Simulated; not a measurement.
System: antifluorite Mg2Sn. Method: r²SCANh (plane waves, PAW).

Numerical settings: plane-wave cutoff 520 eV, 6×6×6 k mesh, Fermi–Dirac smearing 0.01 eV, scalar-relativistic PAW data made under PBE.

The cell has the measured lattice: a = b = c = 6.766 Å, α = β = γ = 90.00°.

**Question.** Estimate the band gap and smallest direct gap on the k points sampled that the calculation returns.

**Answer.** 
band gap: 0.51 eV (on the SCF k mesh)
smallest direct gap on the k points sampled: 2.36 eV

Measured, for comparison: band gap 0.36 eV (temperature not stated, no zero-point or thermal correction, indirect, Γ–X; as tabulated in Ryu et al. (2019), arXiv:1905.06140).

Note: cell and atoms aren't relaxed at this level (pressure -0.3 GPa).

Spin–orbit coupling is not included.
